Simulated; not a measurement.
**The cluster ReS₂+: reading failed and doubtful runs**

Aim: try 2 inputs for the cluster ReS₂+ as typed, read how each ends, and find what has to change.

Method: the settings change from run to run; program: unnamed code, Gaussian basis.

**1. The relaxed structure**

The structure was relaxed beforehand with PBE0-D4 in a triple-zeta def2 set. Re takes a core potential in def2 sets; no spin-orbit term is included.

3 atoms, charge 1, spin multiplicity 1.

Atoms are counted from 1 here; the program's logs count them from 0.

Bond lengths: Re1–S2 2.029 Å, Re1–S3 2.029 Å. Angles: S2–Re1–S3 104.7°.

**2. Try 1**

File in.yaml:

```yaml
crystal:
  periodic: [false, false, false]
  atoms:
    - {symbol: Re, position_ang: [0.725193, 0.231006, -0.321308]}
    - {symbol: S, position_ang: [-0.548203, 1.348772, 0.794470]}
    - {symbol: S, position_ang: [-0.176990, -1.579768, -0.473172]}
basis:
  gaussian: {orbitals: def2-mTZVP, final_grid: {core_spheres: 1, valence_spheres: 1, degree: 3}}
total_charge: 1
magnetization: {spin_polarized: true, initial_magnetization: 0}
hamiltonian: {xc: {name: PBE}}
scf: {omitted_lower_state_checks: [starts]}
output: {forces: true}
```

Started as:

```sh
$ dft run in.yaml --threads 4 --pin off --events-out ev --progress --plain --max-ram 3916MiB
```

Standard output:

```text
Functional definition: PBE
  name "PBE"
  cite "Perdew, Burke & Ernzerhof, Phys. Rev. Lett. 77, 3865 (1996) doi:10.1103/PhysRevLett.77.3865"
  parent pbe
  parameter kappa = 0.804
  parameter beta = 0.06672455060314922
  exchange = pbe_x(kappa = kappa, mu = beta*pi^2/3)
  correlation = pbe_c(beta = beta)
these checks for a lower state are left out or cut short: starts
767 factors; their error is unknown
mean field evaluation 1: about -23779.6996 eV, gradient 3.4e1 eV
mean field evaluation 2: about -23724.3291 eV, gradient 9.6e1 eV
mean field evaluation 4: about -23782.6103 eV, gradient 2.5e1 eV
mean field evaluation 8: about -23785.4220 eV, gradient 6.6e-2 eV
mean field evaluation 16: about -23797.3900 eV, gradient 7.0e0 eV
mean field evaluation 32: about -23849.0551 eV, gradient 9.7e-2 eV
mean field -23860.12983435 eV, -876.8435984355 hartree, gradient 2.4e-5 eV, S^2 1.049597; 0 other end points of the search recorded, 0 dependent functions left out
the calculation of the forces begins
reference -23860.12987360 eV, -876.8435998778 hartree; 23, 23 occupied and 57, 57 virtual orbitals, 767 factors
Total energy: -23860.12987360 eV, -876.8435998778 hartree
Atom 0 at     0.725193     0.231006    -0.321308 Å, force   -52.400775   -16.691720    23.216735 eV/Å
Atom 1 at    -0.548203     1.348772     0.794470 Å, force    26.934568     2.553804   -14.115504 eV/Å
Atom 2 at    -0.176990    -1.579768    -0.473172 Å, force    25.466206    14.137916    -9.101231 eV/Å
Dipole moment:     1.367612     0.435638    -0.605935 e Å
Checks for a lower state left out: starts
```

Run time: 0.9 s. Hardware: 4 threads of Arm Neoverse V2, shared host.

Diagnosis: The run converged, but a converged run isn't a right one. The integration grid is far too coarse. Its energy carries the error of the grid. Fix: drop final_grid and take the default grid.

**3. Try 2**

File in.yaml:

```yaml
crystal:
  periodic: [false, false, false]
  atoms:
    - {symbol: Re, position_ang: [1.370417, 0.436539, -0.607185]}
    - {symbol: S, position_ang: [-1.035955, 2.548811, 1.501331]}
    - {symbol: S, position_ang: [-0.334462, -2.985331, -0.894165]}
basis:
  gaussian: {orbitals: def2-TZVP, nuclear_model: gaussian}
total_charge: 1
hamiltonian: {xc: {name: B97}}
scf: {lower_state_search: full}
```

The command is unchanged.

Standard output, shortened:

```text
Functional definition: B97
  name "B97"
  cite "Becke, J. Chem. Phys. 107, 8554 (1997) doi:10.1063/1.475007"
[...]
      + integral(e_c_pw_opposite_spin*poly(b97_u_opposite, cos0, cos1, cos2))
919 factors; their error is unknown
[...]
mean field -23776.86144697 eV, -873.7835416408 hartree, gradient 6.9e-6 eV, S^2 0.000000; 11 other end points of the search recorded, 0 dependent functions left out
reference -23776.86147395 eV, -873.7835426322 hartree; 23, 23 occupied and 91, 91 virtual orbitals, 919 factors
Total energy: -23776.86147395 eV, -873.7835426322 hartree
```

Wall time 74 s (4 threads of Arm Neoverse V2, shared host).

What is wrong: It ended without an error, which proves nothing about the input. The coordinates are in bohr but typed as ångström. The shortest distance is 3.83 Å (Re1–S2), against 2.03 Å in the relaxed molecule. Its energy is no property of the relaxed molecule. Cure: take the coordinates from the file in ångström.

**4. Summary**

```
try           level      ended                                              cause   time
  1  PBE/def2-mTZVP  converged             the integration grid is far too coarse  0.9 s
  2   B97/def2-TZVP  converged  the coordinates are in bohr but typed as ångström   74 s
```

**Reading.** 2 converged. The dangerous case is the input that converges on a wrong geometry, charge, spin, basis or grid: often only a look at the input shows it.
